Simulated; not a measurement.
# AlBSiH (doublet): correlated methods under varied settings

What do other methods and options give for AlBSiH (doublet) at this geometry, and how long do they take?

Method: the settings change from run to run; program: unnamed code, Gaussian basis.

21 further runs of the same task are left out: 12 that didn't finish, 9 set aside as unsound or not needed. Runs told in other sessions of the task aren't counted.

## Step 1: What is computed

The geometry is a PBE0/def2-TZVP stationary point (not a proven minimum).

4 atoms, charge 0, spin multiplicity 2.

Atoms are counted from 1 here; the program's logs count them from 0.

Bond lengths: B1–Al2 2.108 Å, Al2–Si3 2.306 Å, Al2–H4 1.902 Å, Si3–H4 1.637 Å. Angles: B1–Al2–Si3 151.2°, B1–Al2–H4 106.7°, Si3–Al2–H4 44.5°, Al2–Si3–H4 54.5°, Al2–H4–Si3 81.0°.

## Step 2: NEVPT2(1,2)/STO-3G

The input, in.yaml:

```yaml
crystal:
  periodic: [false, false, false]
  atoms:
    - {symbol: B, position_ang: [0.000000, 0.389670, 2.642240]}
    - {symbol: Al, position_ang: [0.000000, -0.298081, 0.649091]}
    - {symbol: Si, position_ang: [0.000000, 0.091685, -1.624044]}
    - {symbol: H, position_ang: [0.000000, 1.245050, -0.462962]}
basis:
  gaussian: {orbitals: STO-3G}
magnetization: {spin_polarized: false, initial_magnetization: 1}
correlation: {method: sc_nevpt2, electrons: valence, active_space: {window: {electrons: 1, orbitals: 2}}}
```

Started as:

```sh
$ dft run in.yaml --threads 1 --pin off --events-out ev --progress --plain --max-ram 2393MiB
```

The program printed:

```text
Functional definition: HF
  name "HF"
  cite "Fock, Z. Phys. 61, 126 (1930) doi:10.1007/BF01340294"
  parent pbe
  exchange = exact_x
  correlation = 0
263 factors; integrals over basis functions are off by at most 1.4e-4 eV
mean field evaluation 1: about -14942.7206 eV, gradient 1.6e1 eV
mean field evaluation 2: about -14942.7368 eV, gradient 1.6e1 eV
mean field evaluation 4: about -14944.3298 eV, gradient 4.9e0 eV
mean field evaluation 8: about -14944.8670 eV, gradient 2.4e-1 eV
mean field evaluation 16: about -14944.8680 eV, gradient 1.1e-6 eV
mean field evaluation 32: about -14941.8004 eV, gradient 2.3e0 eV
mean field evaluation 64: about -14942.3231 eV, gradient 2.3e-4 eV
mean field evaluation 96: about -14943.5645 eV, gradient 2.0e-2 eV
mean field evaluation 128: about -14944.8488 eV, gradient 6.4e-1 eV
mean field -14944.86796615 eV, -549.2137677608 hartree, gradient 1.1e-6 eV, S^2 0.750000; 9 other end points of the search recorded, 0 dependent functions left out
reference -14944.86796615 eV, -549.2137677608 hartree; 17, 16 occupied and 7, 8 virtual orbitals, 263 factors
state -14944.86796615 eV, -549.2137677608 hartree
state -14944.86796615 eV, -549.2137677608 hartree; corrected -14947.15072259 eV, -549.2976575125 hartree
state -14943.76508997 eV, -549.1732378085 hartree
state -14943.76508997 eV, -549.1732378085 hartree; corrected -14946.38646935 eV, -549.2695717239 hartree
state -14944.86796615 eV, -549.2137677608 hartree; corrected -14947.15072259 eV, -549.2976575125 hartree
WARN: 1 active orbitals are nearly empty or full. The corrections depend on them more than the energy does, and are more stable in an active space without them
Total energy: -14947.15072259 eV, -549.2976575125 hartree
```

Wall time 1.4 s (1 thread of Arm Neoverse V2, shared host).

From the report: 1 determinant; active occupations 1.00, 0.00. 

## Step 3: BCCD on UHF/STO-3G

in.yaml, as its differences from that of step 2:

```diff
@@ -9,3 +9,4 @@
   gaussian: {orbitals: STO-3G}
-magnetization: {spin_polarized: false, initial_magnetization: 1}
-correlation: {method: sc_nevpt2, electrons: valence, active_space: {window: {electrons: 1, orbitals: 2}}}
+magnetization: {spin_polarized: true, initial_magnetization: 1}
+correlation: {method: bccd, electrons: all, diis_vectors: 4}
+scf: {lower_state_search: off}
```

Same command.

The program printed:

```text
Functional definition: HF
  name "HF"
  cite "Fock, Z. Phys. 61, 126 (1930) doi:10.1007/BF01340294"
  parent pbe
  exchange = exact_x
  correlation = 0
these checks for a lower state are left out or cut short: stability, starts, cluster_reference, orbital_swaps, neighbouring_geometries, increment
263 factors; integrals over basis functions are off by at most 1.4e-4 eV
mean field evaluation 1: about -14942.6831 eV, gradient 1.2e1 eV
mean field evaluation 2: about -14942.6994 eV, gradient 1.2e1 eV
mean field evaluation 4: about -14944.6673 eV, gradient 2.1e0 eV
mean field evaluation 8: about -14944.9109 eV, gradient 2.5e-1 eV
mean field evaluation 16: about -14944.9187 eV, gradient 2.0e-2 eV
mean field evaluation 32: about -14945.4086 eV, gradient 6.2e-3 eV
mean field -14945.54450890 eV, -549.2386302480 hartree, gradient 2.3e-6 eV, S^2 1.614774; 0 other end points of the search recorded, 0 dependent functions left out
reference -14945.54450890 eV, -549.2386302480 hartree; 17, 16 occupied and 7, 8 virtual orbitals, 263 factors
second order -2.12958014 eV of doubles, -0.00000000 eV of singles
cycle   1  -2.67334135 eV  change   -5.4e-1 eV  update   9.8e-2
cycle   2  -3.12450847 eV  change   -4.5e-1 eV  update   6.0e-2
cycle   3  -3.22938058 eV  change   -1.0e-1 eV  update   3.7e-2
cycle   4  -3.27005501 eV  change   -4.1e-2 eV  update   2.4e-2
cycle   5  -3.28640071 eV  change   -1.6e-2 eV  update   1.4e-2
cycle   6  -3.27873361 eV  change    7.7e-3 eV  update   8.8e-3
cycle   7  -3.27794551 eV  change    7.9e-4 eV  update   6.2e-3
cycle   8  -3.27795500 eV  change   -9.5e-6 eV  update   4.6e-3
cycle   9  -3.27926417 eV  change   -1.3e-3 eV  update   3.8e-3
cycle  10  -3.28043667 eV  change   -1.2e-3 eV  update   3.2e-3
cycle  11  -3.28157966 eV  change   -1.1e-3 eV  update   2.8e-3
cycle  12  -3.28216411 eV  change   -5.8e-4 eV  update   2.6e-3
cycle  13  -3.28251802 eV  change   -3.5e-4 eV  update   2.4e-3
cycle  14  -3.28287532 eV  change   -3.6e-4 eV  update   2.3e-3
cycle  15  -3.28307569 eV  change   -2.0e-4 eV  update   2.1e-3
cycle  16  -3.28366322 eV  change   -5.9e-4 eV  update   2.0e-3
cycle  17  -3.28431243 eV  change   -6.5e-4 eV  update   1.8e-3
cycle  18  -3.28555749 eV  change   -1.2e-3 eV  update   1.7e-3
cycle  19  -3.28593192 eV  change   -3.7e-4 eV  update   1.5e-3
cycle  20  -3.28624858 eV  change   -3.2e-4 eV  update   1.3e-3
cycle  21  -3.28599976 eV  change    2.5e-4 eV  update   1.2e-3
cycle  22  -3.28558297 eV  change    4.2e-4 eV  update   9.5e-4
cycle  23  -3.28532156 eV  change    2.6e-4 eV  update   8.4e-4
cycle  24  -3.28542702 eV  change   -1.1e-4 eV  update   7.6e-4
cycle  25  -3.28564317 eV  change   -2.2e-4 eV  update   7.1e-4
cycle  26  -3.28574803 eV  change   -1.0e-4 eV  update   6.8e-4
cycle  27  -3.28590284 eV  change   -1.5e-4 eV  update   6.5e-4
cycle  28  -3.28601948 eV  change   -1.2e-4 eV  update   6.1e-4
cycle  29  -3.28604494 eV  change   -2.5e-5 eV  update   5.6e-4
cycle  30  -3.28601869 eV  change    2.6e-5 eV  update   5.4e-4
cycle  31  -3.28599427 eV  change    2.4e-5 eV  update   4.9e-4
cycle  32  -3.28602000 eV  change   -2.6e-5 eV  update   4.6e-4
cycle  33  -3.28608096 eV  change   -6.1e-5 eV  update   4.3e-4
cycle  34  -3.28614742 eV  change   -6.6e-5 eV  update   4.0e-4
cycle  35  -3.28620634 eV  change   -5.9e-5 eV  update   3.7e-4
cycle  36  -3.28617696 eV  change    2.9e-5 eV  update   3.4e-4
cycle  37  -3.28620421 eV  change   -2.7e-5 eV  update   3.0e-4
cycle  38  -3.28615570 eV  change    4.9e-5 eV  update   2.7e-4
cycle  39  -3.28615223 eV  change    3.5e-6 eV  update   2.4e-4
cycle  40  -3.28614678 eV  change    5.4e-6 eV  update   2.1e-4
cycle  41  -3.28617549 eV  change   -2.9e-5 eV  update   1.9e-4
cycle  42  -3.28621694 eV  change   -4.1e-5 eV  update   1.8e-4
cycle  43  -3.28623264 eV  change   -1.6e-5 eV  update   1.6e-4
cycle  44  -3.28625090 eV  change   -1.8e-5 eV  update   1.5e-4
cycle  45  -3.28624556 eV  change    5.3e-6 eV  update   1.4e-4
cycle  46  -3.28622883 eV  change    1.7e-5 eV  update   1.3e-4
cycle  47  -3.28621794 eV  change    1.1e-5 eV  update   1.2e-4
cycle  48  -3.28620161 eV  change    1.6e-5 eV  update   1.2e-4
cycle  49  -3.28621568 eV  change   -1.4e-5 eV  update   1.1e-4
cycle  50  -3.28621557 eV  change    1.1e-7 eV  update   1.0e-4
cycle  51  -3.28623317 eV  change   -1.8e-5 eV  update   9.3e-5
cycle  52  -3.28624054 eV  change   -7.4e-6 eV  update   8.6e-5
cycle  53  -3.28624137 eV  change   -8.3e-7 eV  update   8.0e-5
cycle  54  -3.28623949 eV  change    1.9e-6 eV  update   7.6e-5
cycle  55  -3.28623180 eV  change    7.7e-6 eV  update   7.0e-5
cycle  56  -3.28623253 eV  change   -7.4e-7 eV  update   6.6e-5
cycle  57  -3.28622925 eV  change    3.3e-6 eV  update   6.3e-5
cycle  58  -3.28623136 eV  change   -2.1e-6 eV  update   5.9e-5
cycle  59  -3.28623516 eV  change   -3.8e-6 eV  update   5.7e-5
cycle  60  -3.28623832 eV  change   -3.2e-6 eV  update   5.4e-5
cycle  61  -3.28624278 eV  change   -4.5e-6 eV  update   5.2e-5
cycle  62  -3.28624043 eV  change    2.3e-6 eV  update   5.0e-5
cycle  63  -3.28624232 eV  change   -1.9e-6 eV  update   4.7e-5
cycle  64  -3.28624064 eV  change    1.7e-6 eV  update   4.4e-5
cycle  65  -3.28623927 eV  change    1.4e-6 eV  update   4.2e-5
cycle  66  -3.28623885 eV  change    4.2e-7 eV  update   3.9e-5
cycle  67  -3.28623825 eV  change    6.0e-7 eV  update   3.7e-5
cycle  68  -3.28624362 eV  change   -5.4e-6 eV  update   3.3e-5
cycle  69  -3.28624415 eV  change   -5.3e-7 eV  update   2.9e-5
cycle  70  -3.28624453 eV  change   -3.9e-7 eV  update   2.4e-5
cycle  71  -3.28624549 eV  change   -9.6e-7 eV  update   2.2e-5
cycle  72  -3.28624554 eV  change   -4.5e-8 eV  update   1.9e-5
cycle  73  -3.28624815 eV  change   -2.6e-6 eV  update   1.6e-5
cycle  74  -3.28624834 eV  change   -1.9e-7 eV  update   1.3e-5
cycle  75  -3.28625009 eV  change   -1.7e-6 eV  update   9.5e-6
Total energy: -14948.83075898 eV, -549.3593977112 hartree
Checks for a lower state left out: stability, starts, cluster_reference, orbital_swaps, neighbouring_geometries, increment
```

It took 2.5 s on 1 thread of Arm Neoverse V2, shared host.

From the report: ⟨S²⟩ of the determinant 1.615 (pure doublet: 0.75); correlation -3.2863 eV; largest double amplitude 0.06. 

## Step 4: MP2 on UHF/cc-pVDZ

in.yaml, as its differences from that of step 3:

```diff
@@ -8,5 +8,5 @@
 basis:
-  gaussian: {orbitals: STO-3G}
+  gaussian: {orbitals: cc-pVDZ}
 magnetization: {spin_polarized: true, initial_magnetization: 1}
-correlation: {method: bccd, electrons: all, diis_vectors: 4}
-scf: {lower_state_search: off}
+correlation: {method: mp2, electrons: valence}
+output: {forces: true}
```

Launched as before.

The program printed:

```text
Functional definition: HF
  name "HF"
  cite "Fock, Z. Phys. 61, 126 (1930) doi:10.1007/BF01340294"
  parent pbe
  exchange = exact_x
  correlation = 0
544 factors; integrals over basis functions are off by at most 1.1e-3 eV
mean field evaluation 1: about -15122.2271 eV, gradient 1.4e1 eV
mean field evaluation 2: about -15122.2564 eV, gradient 1.4e1 eV
mean field evaluation 4: about -15125.1925 eV, gradient 3.2e0 eV
mean field evaluation 8: about -15125.7488 eV, gradient 1.2e0 eV
mean field evaluation 16: about -15126.9143 eV, gradient 7.9e-3 eV
mean field evaluation 32: about -15127.0106 eV, gradient 1.0e-2 eV
mean field evaluation 64: about -15127.2672 eV, gradient 5.0e-6 eV
mean field evaluation 96: about -15126.2065 eV, gradient 3.1e0 eV
mean field evaluation 128: about -15127.1331 eV, gradient 4.0e-1 eV
mean field evaluation 160: about -15127.2672 eV, gradient 4.6e-2 eV
mean field evaluation 192: about -15127.0623 eV, gradient 2.0e0 eV
mean field evaluation 224: about -15127.0100 eV, gradient 4.7e-2 eV
mean field evaluation 256: about -15126.5330 eV, gradient 4.2e0 eV
mean field evaluation 288: about -15127.2498 eV, gradient 1.5e-1 eV
mean field evaluation 320: about -15122.2276 eV, gradient 1.4e1 eV
mean field evaluation 352: about -15125.7841 eV, gradient 9.0e-4 eV
mean field -15127.26720956 eV, -555.9168163215 hartree, gradient 5.0e-6 eV, S^2 1.755150; 22 other end points of the search recorded, 0 dependent functions left out
11 core orbitals not correlated: weight in the atoms' cores, before any rotation towards them, 1.000 or more for the frozen orbitals, at most 0.000 for the correlated occupied ones
reference -15127.26720956 eV, -555.9168163215 hartree; 6, 5 occupied and 38, 39 virtual orbitals, 544 factors
second order -4.54559453 eV of doubles, -0.00000000 eV of singles
the calculation of the forces begins
Total energy: -15131.81280409 eV, -556.0838638393 hartree
Atom 0 at     0.000000     0.389670     2.642240 Å, force     0.000000    -0.072007     0.062359 eV/Å
Atom 1 at     0.000000    -0.298081     0.649091 Å, force     0.000000     0.077044     0.211180 eV/Å
Atom 2 at     0.000000     0.091685    -1.624044 Å, force    -0.000000    -0.044350    -0.253860 eV/Å
Atom 3 at     0.000000     1.245050    -0.462962 Å, force    -0.000000     0.039314    -0.019679 eV/Å
Dipole moment:    -0.000000    -0.150237     0.332457 e Å
```

Run time: 6 s. Hardware: 1 thread of Arm Neoverse V2, shared host.

From the report: ⟨S²⟩ of the determinant 1.755 (pure doublet: 0.75). The determinant of MP2 (⟨S²⟩ 1.76) is far from a pure spin state, so its energy mixes those of several spin states; that is harmless only where they are near-degenerate.

## Step 5: CCSD(T)/6-31G

in.yaml, as its differences from that of step 4:

```diff
@@ -8,5 +8,5 @@
 basis:
-  gaussian: {orbitals: cc-pVDZ}
-magnetization: {spin_polarized: true, initial_magnetization: 1}
-correlation: {method: mp2, electrons: valence}
-output: {forces: true}
+  gaussian: {orbitals: 6-31G}
+magnetization: {spin_polarized: false, initial_magnetization: 1}
+hamiltonian: {xc: {name: r2SCAN}}
+correlation: {method: ccsd_t, electrons: outside_noble_gas}
```

The command is unchanged.

The program printed:

```text
Functional definition: r2SCAN
  name "r2SCAN"
  cite "Furness, Kaplan, Ning, Perdew & Sun, J. Phys. Chem. Lett. 11, 8208 (2020) doi:10.1021/acs.jpclett.0c02405"
  cite "Furness, Kaplan, Ning, Perdew & Sun, J. Phys. Chem. Lett. 11, 9248 (2020) doi:10.1021/acs.jpclett.0c03077"
  parent r2scan
  parameter k0 = 0.174
  parameter k1 = 0.065
  parameter a1 = 4.9479
  exchange = r2scan_x(k0 = k0, k1 = k1, a1 = a1)
  correlation = r2scan_c
436 factors; integrals over basis functions are off by at most 2.1e-4 eV
mean field evaluation 1: about -15153.5617 eV, gradient 2.0e1 eV
mean field evaluation 2: about -15153.5588 eV, gradient 2.0e1 eV
mean field evaluation 4: about -15134.6515 eV, gradient 5.7e1 eV
mean field evaluation 8: about -15156.5187 eV, gradient 3.3e-1 eV
mean field evaluation 16: about -15155.0050 eV, gradient 1.2e1 eV
mean field evaluation 32: about -15153.0925 eV, gradient 7.8e0 eV
mean field evaluation 64: about -15156.1468 eV, gradient 7.7e-1 eV
mean field evaluation 96: about -15156.5221 eV, gradient 1.0e-1 eV
mean field evaluation 128: about -15156.4054 eV, gradient 1.7e0 eV
mean field evaluation 160: about -15156.3460 eV, gradient 1.3e0 eV
mean field -15156.52223436 eV, -556.9919186529 hartree, gradient 2.7e-6 eV, S^2 0.750000; 12 other end points of the search recorded, 0 dependent functions left out
mean field evaluation 192: about -15124.5671 eV, gradient 2.0e-2 eV
unrestricted determinant -15124.56716735 eV, -555.8175916004 hartree, S^2 1.6391
11 core orbitals not correlated: weight in the atoms' cores, before any rotation towards them, 1.000 or more for the frozen orbitals, at most 0.000 for the correlated occupied ones
reference -15122.82346529 eV, -555.7535117314 hartree; 6, 5 occupied and 20, 21 virtual orbitals, 436 factors
second order -4.90043204 eV of doubles, -0.46825977 eV of singles
cycle   1  -4.81908541 eV  change   -1.6e-1 eV  update   1.4e-1
cycle   2  -5.21946453 eV  change   -4.0e-1 eV  update   6.2e-2
cycle   3  -5.25020192 eV  change   -3.1e-2 eV  update   3.9e-2
cycle   4  -5.41178590 eV  change   -1.6e-1 eV  update   2.7e-2
cycle   5  -5.42909467 eV  change   -1.7e-2 eV  update   1.5e-2
cycle   6  -5.42829568 eV  change    8.0e-4 eV  update   1.1e-2
cycle   7  -5.44389592 eV  change   -1.6e-2 eV  update   8.3e-3
cycle   8  -5.44561593 eV  change   -1.7e-3 eV  update   6.0e-3
cycle   9  -5.45234131 eV  change   -6.7e-3 eV  update   4.5e-3
cycle  10  -5.46142815 eV  change   -9.1e-3 eV  update   3.2e-3
cycle  11  -5.46049921 eV  change    9.3e-4 eV  update   2.3e-3
cycle  12  -5.46614368 eV  change   -5.6e-3 eV  update   1.8e-3
cycle  13  -5.46648708 eV  change   -3.4e-4 eV  update   1.5e-3
cycle  14  -5.46925264 eV  change   -2.8e-3 eV  update   1.1e-3
cycle  15  -5.47070569 eV  change   -1.5e-3 eV  update   7.8e-4
cycle  16  -5.47097383 eV  change   -2.7e-4 eV  update   4.8e-4
cycle  17  -5.47152267 eV  change   -5.5e-4 eV  update   2.7e-4
cycle  18  -5.47143288 eV  change    9.0e-5 eV  update   1.4e-4
cycle  19  -5.47151540 eV  change   -8.3e-5 eV  update   8.3e-5
cycle  20  -5.47159676 eV  change   -8.1e-5 eV  update   4.9e-5
cycle  21  -5.47155228 eV  change    4.4e-5 eV  update   3.4e-5
cycle  22  -5.47152562 eV  change    2.7e-5 eV  update   2.5e-5
cycle  23  -5.47148410 eV  change    4.2e-5 eV  update   1.5e-5
cycle  24  -5.47148315 eV  change    9.5e-7 eV  update   9.5e-6
cycle  25  -5.47148290 eV  change    2.5e-7 eV  update   6.6e-6
perturbative correction -0.45433589 eV, -0.0166965360 hartree
WARN: these amplitudes may be one of several solutions (largest doubles amplitude 0.23, level shift 1.81 eV)
Total energy: -15128.74928407 eV, -555.9712815552 hartree
```

Wall time 22 s (1 thread of Arm Neoverse V2, shared host).

From the report: correlation -5.9258 eV; T1 0.074; largest double amplitude 0.23. The orbitals are Kohn-Sham ones, so correlation energy and T1 don't compare with those on Hartree-Fock orbitals. The report flags that the cluster equations may have other roots.

[end of part 1 of 2]
